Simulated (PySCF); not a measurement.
**HNC (hydrogen isocyanide) at M06-2X/STO-3G**

What is the energy change on altering one bond length of HNC (hydrogen isocyanide) at M06-2X/STO-3G? The job is set up through a Python script.

The calculation is run with PySCF 2.14.0.

18 further runs of the same task are left out: 7 that didn't finish, 11 set aside as unsound or not needed.

**What is known from experiment.**

For gaseous hydrogen isocyanide in its ground vibrational state, the rotational constant B of HN¹³C is 43545.6000 ± 0.0047 MHz (one standard deviation), from a fit that combines the J = 1–0 frequency observed in the dark cloud LDN 1512 with laboratory data [1]. Hyperfine structure in the same astronomical transition gives ¹⁴N quadrupole couplings eQq of 272.5 ± 5.1 kHz for HN¹³C, with the other hyperfine parameters held fixed, and 288.2 ± 7.1 kHz for DNC [1]. An earlier laboratory value for HNC, quoted in the same paper, is 264.5 ± 4.6 kHz, which agrees with that for HN¹³C within the uncertainties [1]. Deuteration alters the zero-point averaging, which may explain part of the higher DNC value. The deuterium coupling in DNC is 265.9 ± 8.3 kHz [1].

A weak emission band near 3650 cm⁻¹, recovered by spectral reconstruction after photolysis of methyl cyanoformate at 193 nm, is tentatively assigned to the N–H stretch [2]. Anharmonicity places this fundamental roughly 170 cm⁻¹ below the harmonic wavenumber. The N–C stretch lies at 2027.6 cm⁻¹ in solid argon at 5 K, with a matrix-site variant at 2023.5 cm⁻¹ that weakens on annealing [4]. Circumstellar HNC around V4334 Sgr absorbs at 21.61 µm [3], a position that matches the bending fundamental, near 460 cm⁻¹.

Sources

[1] "Hyperfine structure in the J = 1-0 transitions of DCO+, DNC, and HN13C: astronomical observations and quantum-chemical calculations" (2009, arXiv:0909.0390)
[2] "Predissociation of methyl cyanoformate: The HCN and HNC channels" (2016, arXiv:1606.06230)
[3] "The infrared view of dust and molecules around V4334 Sgr (Sakurai's Object): a 20-year retrospective" (2020, arXiv:2002.00907)
[4] "Cyanides, Isocyanides, and Hydrides of Zn, Cd and Hg from Metal Atom and HCN Reactions: Matrix Infrared Spectra and Electronic Structure Calculations" (2021, doi:10.1002/cphc.202100011)

This is context; the session makes no direct comparison.

## Step 1: The structure to begin with

The species is HNC (3 atoms), meant as a singlet with charge 0. SMILES: `[C-]#[NH+]`. The shape is that of a GFN2-xTB optimisation.

Bond lengths: C1–N2 1.158 Å, N2–H3 0.998 Å. Angles: C1–N2–H3 180.0°.

## Step 2: The energy at M06-2X/STO-3G

input.xyz reads:

```xyz
3
CHN
C     -0.621730     0.881050    -0.240870
N      0.030280    -0.042450     0.011770
H      0.591450    -0.838600     0.229100
```

run.py reads:

```python
from pyscf import gto, dft

mol = gto.M(
    atom='input.xyz',
    basis='sto-3g',
    charge=0,
    max_memory=1860,
    verbose=3,
)

calc0 = dft.RKS(mol, xc='m06-2x')
calc0.conv_tol = 1e-10
calc0.grids.level = 5
calc0.kernel()
if not calc0.converged:
    calc0 = calc0.newton().run(calc0.mo_coeff, calc0.mo_occ)

e_final = calc0.e_tot
print('Final energy', e_final)
```

Launch:

```sh
OMP_NUM_THREADS=1 python run.py
```

What it wrote:

```text
converged SCF energy = -92.1648716030223
Final energy -92.16487160302232
```

Wall time 1.6 s (1 thread of Arm Neoverse V1, shared host); peak memory 0.16 GiB.

## Step 3: The distorted shape

calc.py reads:

```python
from pyscf import gto, dft

mol = gto.Mole()
mol.atom = '''
C       -1.143312       1.619813      -0.442972
N        0.030280      -0.042450       0.011770
H        0.591450      -0.838600       0.229100
'''
mol.charge = 0
mol.basis = 'sto-3g'
mol.verbose = 4
mol.spin = 0
mol.max_memory = 1860
mol.build()

mf = dft.RKS(mol, xc='m06-2x')
mf.grids.level = 5
mf.conv_tol = 1e-10
mf.kernel()
if not mf.converged:
    mf = mf.newton().run(mf.mo_coeff, mf.mo_occ)

e_tot = mf.e_tot
print('Final energy', e_tot)
```

Launch:

```sh
OMP_NUM_THREADS=1 python calc.py
```

What it wrote:

```text
PySCF version 2.14.0

[INPUT] num. atoms = 3
[INPUT] num. electrons = 14
[INPUT] charge = 0
[INPUT] spin (= nelec alpha-beta = 2S) = 0
[INPUT] symmetry False subgroup None
[INPUT] Mole.unit = angstrom
[INPUT] Symbol           X                Y                Z      unit          X                Y                Z       unit  Magmom
[INPUT]  1 C     -1.143312000000   1.619813000000  -0.442972000000 AA   -2.160546554929   3.061002943010  -0.837095760851 Bohr   0.0
[INPUT]  2 N      0.030280000000  -0.042450000000   0.011770000000 AA    0.057220907052  -0.080218873988   0.022242076486 Bohr   0.0
[INPUT]  3 H      0.591450000000  -0.838600000000   0.229100000000 AA    1.117678516374  -1.584724328060   0.432936255138 Bohr   0.0

nuclear repulsion = 15.4012183204676
number of shells = 7
number of NR pGTOs = 33
number of NR cGTOs = 11
basis = sto-3g
ecp = {}

******** <class 'pyscf.dft.rks.RKS'> ********
method = RKS
initial guess = minao
damping factor = 0
level_shift factor = 0
DIIS = <class 'pyscf.scf.diis.CDIIS'>
diis_start_cycle = 1
diis_space = 8
diis_damp = 0
SCF conv_tol = 1e-10
SCF conv_tol_grad = None
SCF max_cycles = 50
direct_scf = True
direct_scf_tol = 1e-13
XC library pyscf.dft.libxc version 7.0.0
    S. Lehtola, C. Steigemann, M. J.T. Oliveira, and M. A.L. Marques.,  SoftwareX 7, 1–5 (2018)
XC functionals = m06-2x
    Y. Zhao and D. G. Truhlar.,  Theor. Chem. Acc. 120, 215 (2008)
    Y. Zhao and D. G. Truhlar.,  Theor. Chem. Acc. 120, 215 (2008)
radial grids:
    Treutler-Ahlrichs [JCP 102, 346 (1995); DOI:10.1063/1.469408] (M4) radial grids

becke partition: Becke, JCP 88, 2547 (1988); DOI:10.1063/1.454033
pruning grids: <function nwchem_prune>
grids dens level: 5
symmetrized grids: False
atomic radii adjust function: <function treutler_atomic_radii_adjust>
small_rho_cutoff = 0
Set gradient conv threshold to 1e-05
Initial guess from minao.
tot grids = 108632
init E= -91.4785225357694
  HOMO = -0.174806646157502  LUMO = -0.00710762254971655  gap/eV = 4.56332
cycle= 1 E= -90.8699352948112  delta_E= 0.609  |g|= 1.05  |ddm|= 2.22
  HOMO = -0.200277872694033  LUMO = 0.282969892102626  gap/eV = 13.14984
cycle= 2 E= -85.4877325221229  delta_E= 5.38  |g|= 1.92  |ddm|= 4.74
  HOMO = -0.210889452465867  LUMO = 0.12234463842528  gap/eV = 9.06776
cycle= 3 E= -90.7530159363953  delta_E= -5.27  |g|= 0.956  |ddm|= 4.83
  HOMO = -0.11004915946133  LUMO = 0.0181729780209188  gap/eV = 3.48910
cycle= 4 E= -91.2787187887527  delta_E= -0.526  |g|= 0.944  |ddm|= 0.856
  HOMO = -0.106887578924256  LUMO = 0.0299303968512855  gap/eV = 3.72301
cycle= 5 E= -91.1517438926899  delta_E= 0.127  |g|= 0.978  |ddm|= 0.217
  HOMO = -0.0935208071402393  LUMO = 0.0156176665836171  gap/eV = 2.96981
cycle= 6 E= -91.3541198606075  delta_E= -0.202  |g|= 1.24  |ddm|= 2.33
  HOMO = -0.141512195182044  LUMO = 0.0305099156821699  gap/eV = 4.68096
cycle= 7 E= -91.532340178143  delta_E= -0.178  |g|= 0.921  |ddm|= 0.275
  HOMO = -0.143709012798941  LUMO = 0.0317864713761185  gap/eV = 4.77548
cycle= 8 E= -91.6511078483993  delta_E= -0.119  |g|= 0.597  |ddm|= 0.246
  HOMO = -0.145264706642205  LUMO = 0.032980012575722  gap/eV = 4.85029
cycle= 9 E= -91.6766345078595  delta_E= -0.0255  |g|= 0.499  |ddm|= 0.0696
  HOMO = -0.150759748167043  LUMO = 0.0376105034811358  gap/eV = 5.12582
cycle= 10 E= -91.7360962172555  delta_E= -0.0595  |g|= 0.0712  |ddm|= 0.427
  HOMO = -0.14880181119503  LUMO = 0.0356283893475972  gap/eV = 5.01860
cycle= 11 E= -91.7366911165536  delta_E= -0.000595  |g|= 0.056  |ddm|= 0.104
  HOMO = -0.149753470075609  LUMO = 0.0364545987427902  gap/eV = 5.06698
cycle= 12 E= -91.7375048655241  delta_E= -0.000814  |g|= 0.000893  |ddm|= 0.043
  HOMO = -0.149854503044809  LUMO = 0.0365538058327644  gap/eV = 5.07243
cycle= 13 E= -91.7375050314418  delta_E= -1.66e-07  |g|= 0.000419  |ddm|= 0.00111
  HOMO = -0.149842105232551  LUMO = 0.0365450058646448  gap/eV = 5.07185
cycle= 14 E= -91.7375050791138  delta_E= -4.77e-08  |g|= 2.35e-05  |ddm|= 0.000375
  HOMO = -0.149843315576154  LUMO = 0.036544752903758  gap/eV = 5.07188
cycle= 15 E= -91.7375050761714  delta_E= 2.94e-09  |g|= 4.86e-05  |ddm|= 0.0002
  HOMO = -0.149849283440395  LUMO = 0.0365442991169772  gap/eV = 5.07203
cycle= 16 E= -91.7375050731436  delta_E= 3.03e-09  |g|= 2.87e-05  |ddm|= 0.000505
  HOMO = -0.14985070812521  LUMO = 0.0365446755482542  gap/eV = 5.07208
cycle= 17 E= -91.7375050730893  delta_E= 5.42e-11  |g|= 1.55e-05  |ddm|= 0.0002
  HOMO = -0.149850522377277  LUMO = 0.0365443290131622  gap/eV = 5.07206
cycle= 18 E= -91.7375050731555  delta_E= -6.61e-11  |g|= 1.26e-06  |ddm|= 2.47e-05
  HOMO = -0.149850689893297  LUMO = 0.0365443947879393  gap/eV = 5.07207
Extra cycle  E= -91.7375050731326  delta_E= 2.29e-11  |g|= 9.41e-06  |ddm|= 8.57e-06
converged SCF energy = -91.7375050731326
Final energy -91.73750507313257
```

It took 2.6 s on 1 thread of Arm Neoverse V1, shared host; peak memory 0.16 GiB.

## Step 4: Results

At M06-2X/STO-3G:

| quantity | value |
| --- | --- |
| first shape: total energy | -92.16487 Eh |
| first shape: dipole moment | 2.65 D |
| first shape: HOMO energy | -7.84 eV |
| first shape: LUMO energy | 5.79 eV |
| first shape: HOMO–LUMO gap | 13.63 eV |
| distorted shape: total energy | -91.73751 Eh |
| distorted shape: dipole moment | 0.03 D |
| distorted shape: HOMO energy | -4.08 eV |
| distorted shape: LUMO energy | 0.99 eV |
| distorted shape: HOMO–LUMO gap | 5.07 eV |
| energy change with the C1–N2 bond stretched from 1.158 to 2.085 Å | 11.629 eV |

What this shows: With the C1–N2 bond stretched from 1.158 to 2.085 Å the energy rises by 11.63 eV (268 kcal/mol). The first shape isn't relaxed at this level, so the change isn't measured from a minimum. A restricted reference can't describe the breaking bond well at this length. The minimal basis adds a large error of its own.
